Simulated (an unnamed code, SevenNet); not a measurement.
**Elastic constant C44 of rhombohedral A7 Bi: levels of theory against measurement**

Reference value: 13.5 GPa (measured, 4 K, zero-point motion not removed; as tabulated in Arnaud et al. (2016), arXiv:1602.08959).

Put these levels in order of the elastic constant C44 that they give for rhombohedral A7 Bi, smallest first: PBEsol (unnamed code), PBEsol+SOC (unnamed code), SevenNet-0, SevenNet-l3i5.

PBEsol+SOC (5.92 GPa), SevenNet-l3i5 (8.18 GPa), PBEsol (11.1 GPa), SevenNet-0 (22.2 GPa)

Unless a cell is named, each level is at its own relaxed cell (SevenNet-0 35.92, SevenNet-l3i5 36.90, PBEsol 34.43, PBEsol+SOC 35.51 Å³/atom).

Differences against the reference: SevenNet-0 +64 %, SevenNet-l3i5 -39 %, PBEsol -17.8 %, PBEsol+SOC -56 %.

The reference isn't brought to a static lattice, while the calculations are for one, so the differences are not the levels' errors alone.  Density-functional levels without +SOC have no spin–orbit coupling. PBEsol+SOC, PBEsol: the cell comes from a level without a dispersion term, which matters for the spacing of layers, chains or molecules. Each level is taken at its own relaxed cell. The unnamed code's density-functional and Hartree–Fock values are scalar-relativistic unless marked +SOC, with PAW data made under PBE.

Machine-learned potentials (SevenNet-0, SevenNet-l3i5) are trained on DFT data: a solid inside that data is no test of them.

Differences are worked out from the printed values.
